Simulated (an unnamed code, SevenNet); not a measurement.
For rock-salt YN, the machine-learned potential SevenNet-0 (trained on PBE and PBE+U data) gives:

| Property | Value |
|---|---|
| lattice parameter a | 4.920 Å |
| zone-centre TO phonon frequency | 239 cm⁻¹ |
| elastic constant C11 | 280 GPa |
| elastic constant C44 | 92.8 GPa |
| polycrystal shear modulus | 92.9 GPa |

What does r²SCAN (plane waves, PAW; the unnamed code) give for the same quantities?


- lattice constant a: 4.896 Å (falls by 0.5 %)
- zone-centre TO phonon frequency: 198 cm⁻¹ (decreases by 17 %)
- elastic constant C11: 335 GPa (grows by 20 %)
- elastic constant C44: 131 GPa (rises by 41 %)
- Voigt–Reuss–Hill shear modulus: 129 GPa (goes up by 39 %)

For comparison: lattice constant a 4.877 Å (measured, temperature not stated, not corrected to a static lattice; as tabulated in Soto et al. (2007), arXiv:cond-mat/0703568).

Changes are worked out from the printed values.

Unless a cell is named, each level is at its own relaxed cell (SevenNet-0 14.89, r²SCAN 14.67 Å³/atom).

The unnamed code's density-functional and Hartree–Fock values are scalar-relativistic unless marked +SOC, with PAW data made under PBE.
